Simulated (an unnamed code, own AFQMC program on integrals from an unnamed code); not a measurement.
# CH3Al (singlet): quantum Monte Carlo beside coupled cluster at scale of all distances = 1.507, cc-pVDZ

How near does AFQMC come to the top of the ladder for CH3Al (singlet)?

Computed with the unnamed code, Gaussian basis, and an in-house AFQMC program on its integrals; all values are calculated. Level: cc-pVDZ, frozen cores.

To be run: PBE (unrestricted); r2SCAN (unrestricted); PBE0 (unrestricted); B3LYP (unrestricted); wB97M-V (unrestricted); B2PLYP (unrestricted); CCSD(T) on RHF; CCSDT(Q) on RHF; Phaseless AFQMC, CISD trial on RHF; Phaseless AFQMC, single-determinant trial on RHF; UHF; CCSD(T) on UHF; CCSDT(Q) on UHF; Phaseless AFQMC, CISD trial on UHF; Phaseless AFQMC, single-determinant trial on UHF.

3 further runs of the same task are left out: 3 that didn't finish.

## Step 1: The system

The geometry derives from a PBE0/def2-TZVP stationary point (not a proven minimum). All distances are scaled together.

5 atoms, charge 0, spin multiplicity 1.

Atoms are counted from 1 here; the program's logs count them from 0.

No contacts short enough for the rule that draws bonds.

## Step 2: PBE (unrestricted)

The input, in.yaml:

```yaml
crystal:
  periodic: [false, false, false]
  atoms:
    - {symbol: Al, position_ang: [-0.034508, 0.000000, 0.881517]}
    - {symbol: C, position_ang: [0.067900, -0.000001, -1.801992]}
    - {symbol: H, position_ang: [0.242052, 0.000002, 3.235472]}
    - {symbol: H, position_ang: [-0.063712, 1.375148, -2.680046]}
    - {symbol: H, position_ang: [-0.063712, -1.375151, -2.680044]}
basis:
  gaussian: {orbitals: cc-pVDZ}
magnetization: {spin_polarized: true, initial_magnetization: 0}
hamiltonian: {xc: {name: PBE}}
output: {orbitals: {seedname: orbitals}}
```

The run is started by

```console
> dft run in.yaml --threads 1 --pin off --events-out ev --progress --plain --max-ram 1382MiB
```

Output:

```text
Functional definition: PBE
  name "PBE"
  cite "Perdew, Burke & Ernzerhof, Phys. Rev. Lett. 77, 3865 (1996) doi:10.1103/PhysRevLett.77.3865"
  parent pbe
  parameter kappa = 0.804
  parameter beta = 0.06672455060314922
  exchange = pbe_x(kappa = kappa, mu = beta*pi^2/3)
  correlation = pbe_c(beta = beta)
607 factors; their error is unknown
mean field evaluation 1: about -7652.5638 eV, gradient 4.3e1 eV
mean field evaluation 2: about -7453.7019 eV, gradient 1.0e2 eV
mean field evaluation 4: about -7658.9724 eV, gradient 2.9e1 eV
mean field evaluation 8: about -7649.3924 eV, gradient 3.7e1 eV
mean field evaluation 16: about -7667.3828 eV, gradient 1.5e-3 eV
mean field evaluation 32: about -7664.3907 eV, gradient 1.6e1 eV
mean field evaluation 64: about -7667.8770 eV, gradient 1.0e-1 eV
mean field evaluation 96: about -7667.8771 eV, gradient 4.7e-4 eV
mean field evaluation 128: about -7666.8842 eV, gradient 4.5e0 eV
mean field -7667.87711071 eV, -281.7892863447 hartree, gradient 2.1e-5 eV, S^2 0.947897; 10 other end points of the search recorded, 0 dependent functions left out
reference -7667.87714957 eV, -281.7892877729 hartree; 11, 11 occupied and 36, 36 virtual orbitals, 607 factors
Total energy: -7667.87714957 eV, -281.7892877729 hartree
```

It took 4.2 s on 1 thread of Intel Xeon 6975P-C (Granite Rapids), shared host.

From the report: ⟨S²⟩ of the determinant 0.948 (pure singlet: 0.00). The determinant is far from a pure spin state, so its energy mixes those of several spin states (harmless only where they are near-degenerate, as at dissociation).

## Step 3: r2SCAN (unrestricted)

in.yaml, as its differences from that of step 2:

```diff
@@ -11,3 +11,2 @@
 magnetization: {spin_polarized: true, initial_magnetization: 0}
-hamiltonian: {xc: {name: PBE}}
-output: {orbitals: {seedname: orbitals}}
+hamiltonian: {xc: {name: r2SCAN}}
```

Same command.

Output, shortened:

```text
Functional definition: r2SCAN
  name "r2SCAN"
  cite "Furness, Kaplan, Ning, Perdew & Sun, J. Phys. Chem. Lett. 11, 8208 (2020) doi:10.1021/acs.jpclett.0c02405"
  cite "Furness, Kaplan, Ning, Perdew & Sun, J. Phys. Chem. Lett. 11, 9248 (2020) doi:10.1021/acs.jpclett.0c03077"
  parent r2scan
[...]
607 factors; their error is unknown
[...]
mean field -7671.42826404 eV, -281.9197888228 hartree, gradient 1.3e-5 eV, S^2 1.034445; 7 other end points of the search recorded, 0 dependent functions left out
reference -7671.42827835 eV, -281.9197893485 hartree; 11, 11 occupied and 36, 36 virtual orbitals, 607 factors
Total energy: -7671.42827835 eV, -281.9197893485 hartree
```

It took 7 s on 1 thread of Intel Xeon 6975P-C (Granite Rapids), shared host.

From the report: ⟨S²⟩ of the determinant 1.034 (pure singlet: 0.00). The determinant is far from a pure spin state, so its energy mixes those of several spin states (harmless only where they are near-degenerate, as at dissociation).

## Step 4: PBE0 (unrestricted)

in.yaml, as its differences from that of step 3:

```diff
@@ -11,2 +11,3 @@
 magnetization: {spin_polarized: true, initial_magnetization: 0}
-hamiltonian: {xc: {name: r2SCAN}}
+hamiltonian: {xc: {name: PBE0}}
+output: {orbitals: {seedname: orbitals}}
```

The command is unchanged.

Output, shortened:

```text
Functional definition: PBE0
  name "PBE0"
  cite "Adamo & Barone, J. Chem. Phys. 110, 6158 (1999) doi:10.1063/1.478522"
  cite "Perdew, Burke & Ernzerhof, Phys. Rev. Lett. 77, 3865 (1996) doi:10.1103/PhysRevLett.77.3865"
  parent pbe
[...]
449 factors; integrals over basis functions are off by at most 1.1e-3 eV
[...]
mean field -7668.18412247 eV, -281.8005688190 hartree, gradient 2.1e-5 eV, S^2 1.027282; 5 other end points of the search recorded, 0 dependent functions left out
reference -7668.18415183 eV, -281.8005698980 hartree; 11, 11 occupied and 36, 36 virtual orbitals, 449 factors
Total energy: -7668.18415183 eV, -281.8005698980 hartree
```

Wall time 2.6 s (1 thread of Intel Xeon 6975P-C (Granite Rapids), shared host).

From the report: ⟨S²⟩ of the determinant 1.027 (pure singlet: 0.00). The determinant is far from a pure spin state, so its energy mixes those of several spin states (harmless only where they are near-degenerate, as at dissociation).

## Step 5: B3LYP (unrestricted)

in.yaml, as its differences from that of step 4:

```diff
@@ -11,3 +11,2 @@
 magnetization: {spin_polarized: true, initial_magnetization: 0}
-hamiltonian: {xc: {name: PBE0}}
-output: {orbitals: {seedname: orbitals}}
+hamiltonian: {xc: {name: B3LYP}}
```

Same command.

Output, shortened:

```text
Functional definition: B3LYP
  name "B3LYP"
  cite "Stephens, Devlin, Chabalowski & Frisch, J. Phys. Chem. 98, 11623 (1994) doi:10.1021/j100096a001"
  cite "Becke, Phys. Rev. A 38, 3098 (1988) doi:10.1103/PhysRevA.38.3098"
  cite "Lee, Yang & Parr, Phys. Rev. B 37, 785 (1988) doi:10.1103/PhysRevB.37.785"
  cite "Vosko, Wilk & Nusair, Can. J. Phys. 58, 1200 (1980) doi:10.1139/p80-159"
[...]
449 factors; integrals over basis functions are off by at most 1.1e-3 eV
[...]
mean field -7673.67960836 eV, -282.0025242003 hartree, gradient 2.6e-5 eV, S^2 0.994461; 5 other end points of the search recorded, 0 dependent functions left out
reference -7673.67986217 eV, -282.0025335276 hartree; 11, 11 occupied and 36, 36 virtual orbitals, 449 factors
Total energy: -7673.67986217 eV, -282.0025335276 hartree
```

Run time: 2.6 s. Hardware: 1 thread of Intel Xeon 6975P-C (Granite Rapids), shared host.

From the report: ⟨S²⟩ of the determinant 0.994 (pure singlet: 0.00). The determinant is far from a pure spin state, so its energy mixes those of several spin states (harmless only where they are near-degenerate, as at dissociation).

## Step 6: wB97M-V (unrestricted)

in.yaml, as its differences from that of step 5:

```diff
@@ -11,2 +11,3 @@
 magnetization: {spin_polarized: true, initial_magnetization: 0}
-hamiltonian: {xc: {name: B3LYP}}
+hamiltonian: {xc: {name: wB97M-V}}
+output: {orbitals: {seedname: orbitals}}
```

Same command.

Output, shortened:

```text
Functional definition: wB97M-V
  name "wB97M-V"
  cite "Mardirossian & Head-Gordon, J. Chem. Phys. 144, 214110 (2016) doi:10.1063/1.4952647"
  cite "Becke, J. Chem. Phys. 107, 8554 (1997) doi:10.1063/1.475007"
  cite "Vydrov & Van Voorhis, J. Chem. Phys. 133, 244103 (2010) doi:10.1063/1.3521275"
  # Of w^i u^j: cxij and so on, Table III.
[...]
  gx(w, u) = 1 - cx + cx01*u + cx10*w
  gss(w, u) = css00 + css04*u^4 + css10*w + css20*w^2 + css43*w^4*u^3
  gos(w, u) = cos00 + cos10*w + (cos20 + cos21*u)*w^2 + (cos60 + cos61*u)*w^6
[...]
      + integral(e_c_pw_mod_opposite_spin*gos(b97_w_opposite, b97_u_opposite)) + vv10(b, c)
449 factors; integrals over basis functions are off by at most 1.1e-3 eV
165 factors; integrals over basis functions are off by at most 2.3e-5 eV
[...]
mean field -7671.27104843 eV, -281.9140112556 hartree, gradient 1.5e-5 eV, S^2 1.024925; 5 other end points of the search recorded, 0 dependent functions left out
reference -7671.27109334 eV, -281.9140129059 hartree; 11, 11 occupied and 36, 36 virtual orbitals, 449 factors
Total energy: -7671.27109334 eV, -281.9140129059 hartree
```

Run time: 9 s. Hardware: 1 thread of Intel Xeon 6975P-C (Granite Rapids), shared host.

From the report: ⟨S²⟩ of the determinant 1.025 (pure singlet: 0.00). The determinant is far from a pure spin state, so its energy mixes those of several spin states (harmless only where they are near-degenerate, as at dissociation).

## Step 7: B2PLYP (unrestricted)

in.yaml, as its differences from that of step 6:

```diff
@@ -11,3 +11,3 @@
 magnetization: {spin_polarized: true, initial_magnetization: 0}
-hamiltonian: {xc: {name: wB97M-V}}
-output: {orbitals: {seedname: orbitals}}
+hamiltonian: {xc: {name: B2PLYP}}
+correlation: {electrons: outside_noble_gas}
```

The command is unchanged.

Output, shortened:

```text
Functional definition: B2PLYP
  name "B2PLYP"
  cite "Grimme, J. Chem. Phys. 124, 034108 (2006) doi:10.1063/1.2148954"
  cite "Becke, Phys. Rev. A 38, 3098 (1988) doi:10.1103/PhysRevA.38.3098"
  cite "Lee, Yang & Parr, Phys. Rev. B 37, 785 (1988) doi:10.1103/PhysRevB.37.785"
[...]
449 factors; integrals over basis functions are off by at most 1.1e-3 eV
[...]
mean field -7666.33416900 eV, -281.7325842828 hartree, gradient 3.0e-6 eV, S^2 1.135887; 6 other end points of the search recorded, 0 dependent functions left out
6 core orbitals not correlated: weight in the atoms' cores, before any rotation towards them, 1.000 or more for the frozen orbitals, at most 0.000 for the correlated occupied ones
reference -7666.33433303 eV, -281.7325903107 hartree; 5, 5 occupied and 36, 36 virtual orbitals, 449 factors
second order -6.36254544 eV of doubles, -0.00000000 eV of singles
Total energy: -7668.05222029 eV, -281.7957215033 hartree
```

It took 3.2 s on 1 thread of Intel Xeon 6975P-C (Granite Rapids), shared host.

From the report: ⟨S²⟩ of the determinant 1.136 (pure singlet: 0.00). The determinant is far from a pure spin state, so its energy mixes those of several spin states (harmless only where they are near-degenerate, as at dissociation).

## Step 8: CCSD(T) on RHF

in.yaml, as its differences from that of step 7:

```diff
@@ -10,4 +10,3 @@
   gaussian: {orbitals: cc-pVDZ}
-magnetization: {spin_polarized: true, initial_magnetization: 0}
-hamiltonian: {xc: {name: B2PLYP}}
-correlation: {electrons: outside_noble_gas}
+magnetization: {spin_polarized: false}
+correlation: {method: ccsd_t, electrons: outside_noble_gas, hamiltonian_folder: ham}
```

Launched as before.

Output, shortened:

```text
Functional definition: HF
  name "HF"
  cite "Fock, Z. Phys. 61, 126 (1930) doi:10.1007/BF01340294"
  parent pbe
[...]
449 factors; integrals over basis functions are off by at most 1.1e-3 eV
[...]
mean field -7649.54332792 eV, -281.1155322543 hartree, gradient 3.4e-6 eV, S^2 0.000000; 3 other end points of the search recorded, 0 dependent functions left out; unrestricted orbitals would lower it
[...]
unrestricted determinant -7651.27976091 eV, -281.1793449898 hartree, S^2 1.5563
6 core orbitals not correlated: weight in the atoms' cores, before any rotation towards them, 1.000 or more for the frozen orbitals, at most 0.000 for the correlated occupied ones
reference -7649.54332792 eV, -281.1155322543 hartree; 5, 5 occupied and 36, 36 virtual orbitals, 449 factors
second order -5.31567496 eV of doubles, -0.00000000 eV of singles
cycle   1  -6.21792647 eV  change   -9.0e-1 eV  update   1.4e-1
[...]
cycle  25  -7.14240729 eV  change   -2.7e-6 eV  update   5.6e-6
perturbative correction -0.87392587 eV, -0.0321161834 hartree
WARN: the results are in doubt because among natural orbitals full CI differs from the method by +0.177 eV
Total energy: -7657.55966107 eV, -281.4101270641 hartree
In doubt: among natural orbitals full CI differs from the method by +0.177 eV
```

Run time: 1.5 s. Hardware: 1 thread of Intel Xeon 6975P-C (Granite Rapids), shared host.

From the report: correlation -8.0163 eV; T1 0.175; largest double amplitude 0.28. Mind the lines of doubt at the end of the log.

This run also writes the integrals to the folder ham.

## Step 9: CCSDT(Q) on RHF

in.yaml, as its differences from that of step 8:

```diff
@@ -11,2 +11,2 @@
 magnetization: {spin_polarized: false}
-correlation: {method: ccsd_t, electrons: outside_noble_gas, hamiltonian_folder: ham}
+correlation: {method: ccsdt_q, electrons: outside_noble_gas}
```

The command is unchanged.

Output, shortened:

```text
Functional definition: HF
  name "HF"
  cite "Fock, Z. Phys. 61, 126 (1930) doi:10.1007/BF01340294"
  parent pbe
[...]
877 factors; integrals over basis functions are off by at most 1.7e-7 eV
[...]
mean field -7649.54334226 eV, -281.1155327815 hartree, gradient 3.4e-6 eV, S^2 0.000000; 3 other end points of the search recorded, 0 dependent functions left out; unrestricted orbitals would lower it
[...]
unrestricted determinant -7651.27978205 eV, -281.1793457665 hartree, S^2 1.5563
6 core orbitals not correlated: weight in the atoms' cores, before any rotation towards them, 1.000 or more for the frozen orbitals, at most 0.000 for the correlated occupied ones
reference -7649.54334226 eV, -281.1155327815 hartree; 5, 5 occupied and 36, 36 virtual orbitals, 877 factors
second order -5.31575310 eV of doubles, -0.00000000 eV of singles
cycle   1  -6.21796285 eV  change   -9.0e-1 eV  update   1.5e-1
[...]
cycle  83  -7.05921569 eV  change    2.5e-7 eV  update   4.6e-7
perturbative correction -0.10189406 eV, -0.0037445375 hartree
WARN: the results are in doubt because among natural orbitals the method converges to other amplitudes
Total energy: -7656.70445202 eV, -281.3786987109 hartree
In doubt: among natural orbitals the method converges to other amplitudes
```

It took 12 s on 1 thread of Intel Xeon 6975P-C (Granite Rapids), shared host.

From the report: correlation -7.1611 eV; T1 0.187; largest double amplitude 0.39. The program marks this result as in doubt; its last lines say why.

## Step 10: Phaseless AFQMC, CISD trial on RHF

It reads the integrals that the CCSD(T) run on this determinant wrote.

The run is started by

```console
> afqmc ham --method phaseless --trial cisd --walkers 60 --populations 1 --least-time 40 --time-step 0.005 --steps-per-block 50 --equilibration-blocks 40 --max-blocks 300 --target-error 0.00076 --factor-cut 1e-05 --seed 348 --release-times 0.24,0.51,0.99,1.62,2.4 --release-step 0.03 --release-every 4 --taylor-order 6
```

Output:

```text
orbitals 41  electrons 5 5  factors 288 of 449
reference energy -281.11553225 Eh
CCSD correlation -0.26247843 Eh in 25 cycles, weight of the determinant in the CISD state 0.4931
energy of the start -281.378011 Eh
 block  time / (1/Eh)  mean weight  energy / Eh
     1     0.250  0.9974  -281.372301
     2     0.500  0.9988  -281.372231
     3     0.750  0.9985  -281.374728
     4     1.000  0.9995  -281.376926
     5     1.250  1.0017  -281.381043
     6     1.500  0.9996  -281.381702
     7     1.750  0.9983  -281.383584
     8     2.000  1.0018  -281.378673
     9     2.250  1.0021  -281.378357
    10     2.500  0.9994  -281.379681
    17     4.250  0.9993  -281.389685
    25     6.250  1.0005  -281.386458
    33     8.250  0.9998  -281.391722
    41    10.250  1.0012  -281.382026
    49    12.250  0.9996  -281.384400
    57    14.250  1.0010  -281.382012
    65    16.250  1.0014  -281.398540
    73    18.250  1.0003  -281.392445
    81    20.250  0.9962  -281.423759
    89    22.250  0.9973  -281.391098
    97    24.250  1.0006  -281.414852
   105    26.250  1.0013  -281.392915
   113    28.250  1.0002  -281.394362
   121    30.250  1.0011  -281.426770
   129    32.250  0.9998  -281.421920
   137    34.250  0.9996  -281.380962
   145    36.250  1.0022  -281.393812
   153    38.250  1.0025  -281.370819
   161    40.250  1.0019  -281.411758
   169    42.250  1.0008  -281.408577
   177    44.250  0.9994  -281.382975
   185    46.250  0.9996  -281.397267
   193    48.250  0.9968  -281.373546
   201    50.250  1.0021  -281.388571
   209    52.250  1.0012  -281.363913
   217    54.250  1.0011  -281.404140
   225    56.250  1.0007  -281.381487
   233    58.250  0.9998  -281.403183
   241    60.250  0.9974  -281.385117
   249    62.250  1.0014  -281.395396
   257    64.250  1.0006  -281.393775
   265    66.250  1.0019  -281.378600
   273    68.250  1.0015  -281.419824
   281    70.250  0.9990  -281.406513
   289    72.250  1.0007  -281.392328
   297    74.250  1.0018  -281.385311
   305    76.250  1.0008  -281.430552
   313    78.250  1.0014  -281.400353
   321    80.250  1.0007  -281.380652
   329    82.250  1.0008  -281.383066
   337    84.250  0.9981  -281.392982
blocks merged  error / Eh  count
     1  0.000774  300
     2  0.000947  150
     4  0.001126  75
     8  0.001341  37
    16  0.001330  18
    32  0.001093  9
released: time / (1/Eh)  energy / Eh  error  mean overlap
  0.24  -281.395206  0.002223  1.0089
  0.51  -281.394753  0.002165  1.0199
  0.99  -281.396206  0.002803  1.0285
  1.62  -281.396974  0.003822  1.0528
  2.40  -281.391498  0.004347  1.0917
energy -281.394633 +/- 0.001341 Eh
```

Energy -7657.1380 ± 0.0365 eV. Caveats: constraint bias not in the error; error above the target; large difference.

## Step 11: Phaseless AFQMC, single-determinant trial on RHF

It reads the integrals that the CCSD(T) run on this determinant wrote.

The run is started by

```console
> afqmc ham --method phaseless --trial hf --walkers 120 --populations 1 --least-time 40 --time-step 0.005 --steps-per-block 20 --equilibration-blocks 160 --max-blocks 600 --target-error 0.00228 --factor-cut 1e-05 --seed 8775 --taylor-order 6
```

Output:

```text
orbitals 41  electrons 5 5  factors 288 of 449
reference energy -281.11553225 Eh
CCSD correlation -0.26247843 Eh in 25 cycles, weight of the determinant in the CISD state 0.4931
energy of the start -281.115532 Eh
 block  time / (1/Eh)  mean weight  energy / Eh
     1     0.100  1.0013  -281.151005
     2     0.200  1.0000  -281.176278
     3     0.300  1.0016  -281.202990
     4     0.400  1.0025  -281.219536
     5     0.500  1.0007  -281.246119
     6     0.600  1.0001  -281.257791
     7     0.700  0.9999  -281.273434
     8     0.800  0.9998  -281.289443
     9     0.900  0.9999  -281.297074
    10     1.000  1.0017  -281.312257
    20     2.000  0.9990  -281.330811
    39     3.900  0.9987  -281.368394
    58     5.800  0.9994  -281.381601
    77     7.700  1.0014  -281.371654
    96     9.600  1.0001  -281.385968
   115    11.500  1.0002  -281.378854
   134    13.400  0.9997  -281.392368
   153    15.300  1.0009  -281.407174
   172    17.200  0.9997  -281.601988
   191    19.100  1.0019  -281.447156
   210    21.000  0.9978  -281.437259
   229    22.900  0.9986  -281.340957
   248    24.800  1.0002  -281.414635
   267    26.700  0.9992  -281.367825
   286    28.600  1.0018  -281.370760
   305    30.500  1.0014  -281.409928
   324    32.400  1.0023  -281.558735
   343    34.300  1.0003  -281.387446
   362    36.200  1.0003  -281.596543
   381    38.100  0.9995  -281.406733
   400    40.000  1.0021  -281.412189
   419    41.900  0.9989  -281.470878
   438    43.800  0.9973  -281.384516
   457    45.700  1.0007  -281.403308
   476    47.600  1.0007  -281.330112
   495    49.500  0.9996  -281.429995
   514    51.400  1.0007  -281.400601
   533    53.300  0.9999  -281.386759
   552    55.200  0.9993  -281.365540
   571    57.100  1.0024  -281.443432
   590    59.000  1.0000  -281.333644
   609    60.900  0.9996  -281.358871
   628    62.800  1.0001  -281.390934
   647    64.700  1.0001  -281.354886
   666    66.600  1.0018  -281.434959
   685    68.500  0.9977  -281.429541
   704    70.400  1.0013  -281.457792
   723    72.300  0.9986  -281.378243
   742    74.200  0.9995  -281.358688
blocks merged  error / Eh  count
     1  0.001569  600
     2  0.002080  300
     4  0.002751  150
     8  0.003398  75
    16  0.004153  37
    32  0.004797  18
    64  0.004379  9
energy -281.401939 +/- 0.004797 Eh
```

Hardware: 1 thread of Intel Xeon 6975P-C (Granite Rapids), shared host.

Energy -7657.3368 ± 0.1305 eV. Caveats: constraint bias not in the error; error above the target; large difference.

## Step 12: UHF

in.yaml, as its differences from that of step 9:

```diff
@@ -10,3 +10,4 @@
   gaussian: {orbitals: cc-pVDZ}
-magnetization: {spin_polarized: false}
-correlation: {method: ccsdt_q, electrons: outside_noble_gas}
+magnetization: {spin_polarized: true, initial_magnetization: 0}
+hamiltonian: {xc: hf}
+output: {orbitals: {seedname: orbitals}}
```

The run is started by

```console
> dft run in.yaml --threads 1 --pin off --events-out ev --progress --plain --max-ram 1382MiB
```

Output, shortened:

```text
Functional definition: HF
  name "HF"
  cite "Fock, Z. Phys. 61, 126 (1930) doi:10.1007/BF01340294"
  parent pbe
[...]
449 factors; integrals over basis functions are off by at most 1.1e-3 eV
[...]
mean field -7651.27976091 eV, -281.1793449898 hartree, gradient 1.4e-5 eV, S^2 1.556289; 5 other end points of the search recorded, 0 dependent functions left out
reference -7651.27976091 eV, -281.1793449898 hartree; 11, 11 occupied and 36, 36 virtual orbitals, 449 factors
Total energy: -7651.27976091 eV, -281.1793449898 hartree
```

It took 0.78 s on 1 thread of Intel Xeon 6975P-C (Granite Rapids), shared host.

From the report: ⟨S²⟩ of the determinant 1.556 (pure singlet: 0.00). The determinant is far from a pure spin state, so its energy mixes those of several spin states (harmless only where they are near-degenerate, as at dissociation).

(Part 1 of 2 ends here.)
